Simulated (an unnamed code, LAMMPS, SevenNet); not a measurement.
**Ladder of methods for the elastic constant C44 of bcc Fe**

Reference value: 122 GPa (measured, 4 K, no zero-point or thermal correction; as tabulated in Sha and Cohen (2006), arXiv:cond-mat/0612308).

```tsv
level (code)	value (GPa)	cell (Å³/atom)	difference (%)
Morse jacobson2022 (LAMMPS)	159	11.71	+30
ReaxFF Fe_O_C_H (LAMMPS)	118	11.41	-3.3
SevenNet-0 (SevenNet)	110	11.52	-9.8
LDA (unnamed code)	155	10.40	+27
PBE (unnamed code)	106	11.34	-13.1
PBEsol (unnamed code)	134	10.83	+9.8
```

Leaving aside Morse jacobson2022, ReaxFF Fe_O_C_H, which can be fitted to such values or carry a doubt: Nearest, and too close to rank with a margin of 3.3 % (twice that across the reference) picked here for doubts on the reference and the settings, and for temperature and zero-point motion: SevenNet-0 (-9.8 %), PBEsol (+9.8 %), PBE (-13.1 %). Farthest off: LDA (+27 %). Every level but ReaxFF Fe_O_C_H misses the reference by more than 5 %.

The measured value isn't corrected to a static lattice, so vibrations enter the comparison. Spin-polarised runs: LDA (parallel moments), PBE (parallel moments), PBEsol (parallel moments). Morse jacobson2022: pair potentials tend to favour close packing, but this lattice is stable against small uniform strains here. Each level is taken at its own relaxed cell. The unnamed code's density-functional and Hartree–Fock values are scalar-relativistic unless marked +SOC, with PAW data made under PBE.

Empirical potentials (Morse jacobson2022, ReaxFF Fe_O_C_H) are fitted to chosen data, which need not cover the solid at hand: agreement can be built in, and what lay outside the fit can be far off. Machine-learned potentials (SevenNet-0) are trained on DFT data, which may include these solids.

Differences are worked out from the printed values.

The unnamed code is a quantum-chemistry and plane-wave program.
